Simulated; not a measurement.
ZrN (rock salt, Fm-3m), DFT-r²SCAN with PAW potentials, all energies at zero smearing, with the estimated change up to a 700 eV cutoff added, with one set of potentials and settings (totals compare only within such a set). Cell of 2 atoms (1 Zr, 1 N): -4583.752 eV.

```tsv
element	reference phase	E (eV/atom)
Zr	P6_3/mmc, 2 atoms in the cell	-4195.0547
N	Pa-3, 8 atoms in the cell	-384.8341
```

Formation energy per atom, worked out: (-4583.752 − 1×(-4195.0547) − 1×(-384.8341))/2 = -1.932 eV/atom (-186 kJ per mol of atoms), at 0 K, without zero-point energy or fitted corrections.

Measured, for comparison: ΔH_f (eV/atom) -1.89 [room temperature; 298 K; as given in Rico Friedrich, Stefano Curtarolo, The Journal of Chemical Physics (2024), arXiv:2310.18187] against -1.93. The calculation is for a static lattice.

The cell was relaxed with r²SCAN under the symmetry of its start. No spin polarisation was allowed. The references are the lowest solids computed at this level, not always the standard phases (solids in place of the gases).

Potentials: the earlier of the program's two PAW sets. The files were generated under PBE; for other functionals the program regenerates the frozen cores, and for LDA and PBEsol the local potential too.
